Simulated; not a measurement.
# Computed properties of La2O3

La₂O₃:
```yaml
crystal:
  lattice:
    - [3.90622, 0.00000, 0.00000]
    - [-1.95311, 3.38288, 0.00000]
    - [0.00000, 0.00000, 6.04095]
  atoms:
    - { symbol: La, position: [0.66667, 0.33333, 0.75462] }
    - { symbol: La, position: [0.33333, 0.66667, 0.24538] }
    - { symbol: O, position: [0.66667, 0.33333, 0.35399] }
    - { symbol: O, position: [0.33333, 0.66667, 0.64601] }
    - { symbol: O, position: [0.00000, 0.00000, 0.00000] }
```

Space group P-3m1 (No. 164), La2O3 or Ni2Al3 type; conventional cell a = b = 3.906 Å, c = 6.041 Å, α = β = 90.00°, γ = 120.00°.

Method: PBEsol in a plane-wave PAW code. Geometry: relaxed at this level of theory. Other levels are named where they apply.

### Cell and energy

```yaml
volume_per_atom: 15.97 Å³
density: 6.78 g/cm³
Formation energy from the elements (no fitted shifts): -3.42 eV/atom
```

### Electronic structure

```yaml
band_gap: 3.77 eV (indirect)
valence_band_maximum: on the H–A line, 24 % of the way from H
conduction_band_minimum: at K (2 equivalent valleys)
smallest_direct_gap_on_the_standard_path: 3.86 eV
electron_effective_mass: 1.3 mₑ (isotropic)
Electron effective mass with spin–orbit coupling: 1.3 mₑ (isotropic)
Hole effective mass with spin–orbit coupling: 1.1, 1.3, 4.2 mₑ (principal values)
HSE06 gap on the PBEsol cell: 5.30 eV
Gap with spin–orbit coupling: 3.76 eV
```

### Mechanics

```yaml
Bulk modulus (Birch–Murnaghan fit): 117 GPa
Pressure derivative B′: 3.5
Elastic constants (relaxed ions, GPa): C11 = 216, C12 = 131, C13 = 86.4, C14 = 29.6, C33 = 133, C44 = 64.2
mechanical_stability: stable (all eigenvalues of C positive)
hill_bulk_and_shear_moduli: 124 and 43.7 GPa
Young's modulus: 117 GPa
Poisson's ratio: 0.34
debye_temperature_from_the_elastic_constants: 337 K
```

### Dielectric response

```yaml
Electronic dielectric constant ε∞ (DFPT): 4.91 (xx = yy), 4.84 (zz)
Static dielectric constant ε0 (ions relaxed, cell fixed): 26.3 (xx = yy), 27.1 (zz)
Born charges (a third of the trace): La +4.10, O -2.76 to -2.68 e
```

### Phonons

```yaml
Highest zone-centre frequency (without LO–TO term): 54.3 meV
zone_centre_stability: no imaginary mode at Γ
dynamical_stability_on_the_path: stable (no imaginary branch)
zero_point_energy: 47.1 meV/atom
Vibrational entropy at 300 K: 26.4 J/(K·mol of atoms)
```

Measured values beside these (the calculation is for a static lattice, so differences also hold thermal and zero-point effects unless the basis says static lattice):

| quantity | measured | PBEsol | basis and source |
|---|---|---|---|
| gap (eV) | 5.50 | 3.77 (3.76 with spin–orbit coupling); HSE06 5.30 | optical gap; temperature not stated; phase assumed; as given in arXiv:1208.0503 |
| a (Å) | 3.934 | 3.906 | room temperature; 300 K; as given in Juan A. Santana, Jaron T. Krogel, Paul R. C. Kent et al., The Journal of Chemical Physics (2016), arXiv:1608.06321 |
| c (Å) | 6.130 | 6.041 | temperature not stated; as given in arXiv:1107.4261 |
| B₀ (GPa) | 113 | 117 | room temperature; 300 K; as given in Juan A. Santana, Jaron T. Krogel, Paul R. C. Kent et al., The Journal of Chemical Physics (2016), arXiv:1608.06321 |
| ΔH_f (eV/atom) | -3.72 | -3.42 | room temperature; 298 K; as given in Yubo Zhang, Daniil A. Kitchaev, Julia Yang et al., npj Computational Materials (2018), doi:10.1038/s41524-018-0065-z |

The cell was relaxed with PBEsol under the symmetry of its start. The references are the lowest solids computed at this level, not always the standard phases (solids in place of the gases). Spin–orbit coupling is left out wherever it is not named.

Potentials: the earlier of the program's two PAW sets. The files were generated under PBE; for other functionals the program regenerates the frozen cores, and for LDA and PBEsol the local potential too.
